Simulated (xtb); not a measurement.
xtb input (GFN-FF):

```bash
xtb mol.xyz --gfnff --opt tight --chrg 0 --uhf 0
```
mol.xyz:
```
3

C      0.00728032     0.00031015     0.17491065
H     -0.01040746     0.86106198    -0.52673636
H     -0.03327446    -0.86292291    -0.52272756
```

Output:

```
-----------------------------------------------------------
     |                   =====================                   |
     |                           x T B                           |
     |                   =====================                   |
     |                         S. Grimme                         |
     |          Mulliken Center for Theoretical Chemistry        |
     |                    University of Bonn                     |
      -----------------------------------------------------------

   xtb is free software: you can redistribute it and/or modify it under
   the terms of the GNU Lesser General Public License as published by
   the Free Software Foundation, either version 3 of the License, or
   (at your option) any later version.

   xtb is distributed in the hope that it will be useful,
   but WITHOUT ANY WARRANTY; without even the implied warranty of
   MERCHANTABILITY or FITNESS FOR A PARTICULAR PURPOSE.  See the
   GNU Lesser General Public License for more details.

   Cite this work as:
   * C. Bannwarth, E. Caldeweyher, S. Ehlert, A. Hansen, P. Pracht,
     J. Seibert, S. Spicher, S. Grimme, WIREs Comput. Mol. Sci., 2020, 11,
     e01493. DOI: 10.1002/wcms.1493

   for GFN2-xTB:
   * C. Bannwarth, S. Ehlert and S. Grimme., J. Chem. Theory Comput., 2019,
     15, 1652-1671. DOI: 10.1021/acs.jctc.8b01176
   for GFN1-xTB:
   * S. Grimme, C. Bannwarth, P. Shushkov, J. Chem. Theory Comput., 2017,
     13, 1989-2009. DOI: 10.1021/acs.jctc.7b00118
   for GFN0-xTB:
   * P. Pracht, E. Caldeweyher, S. Ehlert, S. Grimme, ChemRxiv, 2019, preprint.
     DOI: 10.26434/chemrxiv.8326202.v1
   for GFN-FF:
   * S. Spicher and S. Grimme, Angew. Chem. Int. Ed., 2020, 59, 15665-15673.
     DOI: 10.1002/anie.202004239

   for ALPB and GBSA implicit solvation:
   * S. Ehlert, M. Stahn, S. Spicher, S. Grimme, J. Chem. Theory Comput.,
     2021, 17, 4250-4261. DOI: 10.1021/acs.jctc.1c00471

   for ddCOSMO and CPCM-X implicit solvation:
   * M. Stahn, S. Ehlert, S. Grimme, J. Phys. Chem. A,
     2023, XX, XXXX-XXXX. DOI: 10.1021/acs.jpca.3c04382

   for DFT-D4:
   * E. Caldeweyher, C. Bannwarth and S. Grimme, J. Chem. Phys., 2017,
     147, 034112. DOI: 10.1063/1.4993215
   * E. Caldeweyher, S. Ehlert, A. Hansen, H. Neugebauer, S. Spicher,
     C. Bannwarth and S. Grimme, J. Chem. Phys., 2019, 150, 154122.
     DOI: 10.1063/1.5090222
   * E. Caldeweyher, J.-M. Mewes, S. Ehlert and S. Grimme, Phys. Chem. Chem. Phys.
     2020, 22, 8499-8512. DOI: 10.1039/D0CP00502A

   for sTDA-xTB:
   * S. Grimme and C. Bannwarth, J. Chem. Phys., 2016, 145, 054103.
     DOI: 10.1063/1.4959605

   in the mass-spec context:
   * V. Asgeirsson, C. Bauer and S. Grimme, Chem. Sci., 2017, 8, 4879.
[...]
     iter. time                 ...        0 min,  0.000 sec
 * total energy  :    -0.3662978 Eh     change       -0.1121108E-06 Eh
   gradient norm :     0.0002190 Eh/α   predicted    -0.1688117E-06 (  50.58%)
   displ. norm   :     0.0005991 α      lambda       -0.7297587E-07
   maximum displ.:     0.0005838 α      in ANC's #1, #2, #3, ...

   *** GEOMETRY OPTIMIZATION CONVERGED AFTER 9 ITERATIONS ***

------------------------------------------------------------------------
 total energy gain   :        -0.0161145 Eh      -10.1120 kcal/mol
 total RMSD          :         0.4392943 a0        0.2325 Å
 total power (kW/mol):        -4.7009647 (step)********** (real)
------------------------------------------------------------------------

 ANCopt (total)                0 d,  0 h,  0 min,  0.002 sec
 optimizer setup                ...        0 min,  0.000 sec (  7.520%)
 model hessian                  ...        0 min,  0.000 sec (  7.814%)
 ANC generation                 ...        0 min,  0.000 sec (  6.517%)
 coordinate transformation      ...        0 min,  0.000 sec (  2.217%)
 single point calculation       ...        0 min,  0.000 sec ( 18.743%)
 optimization log               ...        0 min,  0.000 sec ( 14.453%)
 hessian update                 ...        0 min,  0.000 sec (  1.286%)
 rational function              ...        0 min,  0.000 sec ( 17.403%)

================
 final structure:
================
3
 xtb: 6.7.1 (edcfbbe)
C           -0.00480344504398       -0.00020463715086       -0.11540340647885
H           -0.00259916740771        0.99449225291175       -0.38188899949928
H           -0.02899898754830       -0.99583839576089       -0.37726086402187

 Bond Distances (Angstroems)
 ---------------------------
C1-H2=1.0298         C1-H3=1.0298         H2-C1=1.0298         H3-C1=1.0298
 C  H  Rav=1.0298 sigma=0.0000  Rmin=1.0298  Rmax=1.0298     2

 selected bond angles (degree)
 --------------------
H3-C1-H2=150.24

 selected dihedral angles (degree)
 ---------------------------------

           -------------------------------------------------
          |                Final Singlepoint                |
           -------------------------------------------------
         :::::::::::::::::::::::::::::::::::::::::::::::::::::
         ::                     SUMMARY                     ::
         :::::::::::::::::::::::::::::::::::::::::::::::::::::
         :: total energy              -0.366297833844 Eh    ::
         :: gradient norm              0.000219020347 Eh/a0 ::
         ::.................................................::
         :: bond energy               -0.354244258150 Eh    ::
         :: angle energy               0.000053806942 Eh    ::
         :: torsion energy             0.000000000000 Eh    ::
         :: repulsion energy           0.020782240530 Eh    ::
         :: electrostat energy        -0.032672964659 Eh    ::
         :: dispersion energy         -0.000216658507 Eh    ::
         :: HB energy                  0.000000000000 Eh    ::
         :: XB energy                  0.000000000000 Eh    ::
         :: bonded atm energy          0.000000000000 Eh    ::
         :: external energy            0.000000000000 Eh    ::
         :: add. restraining           0.000000000000 Eh    ::
         :: total charge               0.000000000000 e     ::
         :::::::::::::::::::::::::::::::::::::::::::::::::::::

           -------------------------------------------------
          |                Property Printout                |
           -------------------------------------------------

molecular dipole:
                 x           y           z       tot (Debye)
 q only:       -0.007      -0.000      -0.164       0.417
           -------------------------------------------------
          |                Geometry Summary                 |
           -------------------------------------------------

      molecular mass/u    :       14.0266174
   center of mass at/Å    :       -0.0063837      -0.0002720      -0.1533697
  moments of inertia/u·Å² :        0.1206721E+00   0.1996799E+01   0.2117471E+01
rotational constants/cm⁻¹ :        0.1396978E+03   0.8442329E+01   0.7961211E+01

 * 2 selected distances

     #   Z          #   Z                                           value/Å
     1   6 C        2   1 H                                       1.0297774 (min)
     1   6 C        3   1 H                                       1.0297774 (max)

 * 1 distinct bonds (by element types)

   Z      Z             #   av. dist./Å        max./Å        min./Å
   1 H    6 C           2     1.0297774     1.0297774     1.0297774

optimized geometry written to: xtbopt.xyz

           -------------------------------------------------
          | TOTAL ENERGY               -0.366297833844 Eh   |
          | GRADIENT NORM               0.000219020347 Eh/α |
           -------------------------------------------------
########################################################################
[WARNING] Runtime exception occurred
-1- gfnff_setup: Could not read topology file.
########################################################################

------------------------------------------------------------------------
------------------------------------------------------------------------
 total:
 SCF:
 ANC optimizer:
Note: The following floating-point exceptions are signalling: IEEE_UNDERFLOW_FLAG IEEE_DENORMAL
normal termination of xtb
```
